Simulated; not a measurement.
# CHB (triplet): trial inputs and their diagnosis at distance B1–C2 = 1.504 Å

2 inputs are run for CHB (triplet) as typed; the log has to tell whether the result can be used and what must change.

The runs use an electronic-structure code, Gaussian basis; the settings change from run to run.

**1. The system**

The geometry derives from a PBE0/def2-TZVP stationary point (not a proven minimum). One bond is set to the value named and the two fragments are kept rigid.

3 atoms, charge 0, spin multiplicity 3.

Atoms are counted from 1 here; the program's logs count them from 0.

Bond lengths: B1–C2 1.504 Å, C2–H3 1.071 Å. Angles: B1–C2–H3 180.0°.

As a file:

```
B     0.0000    0.0000    1.3596
C     0.0000    0.0000   -0.1444
H     0.0000    0.0000   -1.2152
```

**2. Input 1**

Contents of in.yaml:

```yaml
crystal:
  periodic: [false, false, false]
  atoms:
    - {symbol: B, position_ang: [0.000000, 0.000000, 1.359601]}
    - {symbol: C, position_ang: [0.000000, 0.000000, -0.144399]}
    - {symbol: H, position_ang: [0.000000, 0.000000, -1.215201]}
basis:
  gaussian: {orbitals: cc-pVDZ}
magnetization: {spin_polarized: false, initial_magnetization: 2}
hamiltonian: {xc: r2scan}
correlation: {method: fic_mrcisd_q, electrons: all, active_space: {window: {electrons: 4, orbitals: 4}}}
```

Command:

```bash
$ dft run in.yaml --threads 1 --pin off --events-out ev --progress --plain --max-ram 2393MiB
```

Log:

```text
Error: invalid value for `correlation.active_space`: it starts from restricted Hartree–Fock orbitals; set hamiltonian.xc: hf without magnetization.spin_polarized
```

Run time: 0.03 s. Hardware: 1 thread of Arm Neoverse V2, shared host.

**Diagnosis.** The run was refused. An active space is asked on a functional's orbitals. To mend it, start from Hartree-Fock.

**3. Input 2**

Contents of in.yaml:

```yaml
crystal:
  periodic: [false, false, false]
  atoms:
    - {symbol: B, position_ang: [0.000000, 0.000000, 1.359601]}
    - {symbol: C, position_ang: [0.000000, 0.000000, -0.144399]}
    - {symbol: H, position_ang: [0.000000, 0.000000, -1.215201]}
basis:
  gaussian: {orbitals: cc-pVDZ, point_charges: [{charge: -0.50, position_ang: [4.909, 0.411, 0.343]}]}
magnetization: {spin_polarized: false, initial_magnetization: 2}
correlation: {active_space: {ras: {orbitals: [3, 2, 26], electrons: 28, max_holes: 2, max_particles: 2}, fixed_orbitals: true}}
output: {forces: true}
```

Same command.

Log:

```text
Functional definition: HF
  name "HF"
  cite "Fock, Z. Phys. 61, 126 (1930) doi:10.1007/BF01340294"
  parent pbe
  exchange = exact_x
  correlation = 0
310 factors; integrals over basis functions are off by at most 1.3e-3 eV
mean field evaluation 1: about -1710.6740 eV, gradient 1.5e1 eV
mean field evaluation 2: about -1710.6752 eV, gradient 1.5e1 eV
mean field evaluation 4: about -1712.3947 eV, gradient 3.2e0 eV
mean field evaluation 8: about -1712.5121 eV, gradient 2.3e-3 eV
mean field evaluation 16: about -1712.5083 eV, gradient 2.1e-1 eV
mean field evaluation 32: about -1712.6383 eV, gradient 2.2e0 eV
mean field evaluation 64: about -1712.5120 eV, gradient 3.6e-2 eV
mean field -1712.73501622 eV, -62.9418509127 hartree, gradient 1.1e-6 eV, S^2 2.000000; 13 other end points of the search recorded, 0 dependent functions left out
reference -1712.73501622 eV, -62.9418509127 hartree; 7, 5 occupied and 26, 28 virtual orbitals, 310 factors
Error: 28 electrons in 31 orbitals form no window around the highest filled level of the reference
```

Run time: 0.3 s. Hardware: 1 thread of Arm Neoverse V2, shared host.

**Diagnosis.** The run stopped with an error. The electron count of the restricted space is wrong. Cure: count the correlated electrons again.

**4. Summary**

| input | level | ended | cause | time |
| --- | --- | --- | --- | --- |
| 1 | MRCISD+Q(4,4)/cc-pVDZ | refused | an active space is asked on a functional's orbitals | 0.03 s |
| 2 | CISD/cc-pVDZ | stopped by an error | the electron count of the restricted space is wrong | 0.3 s |

1 refused, 1 stopped by an error.
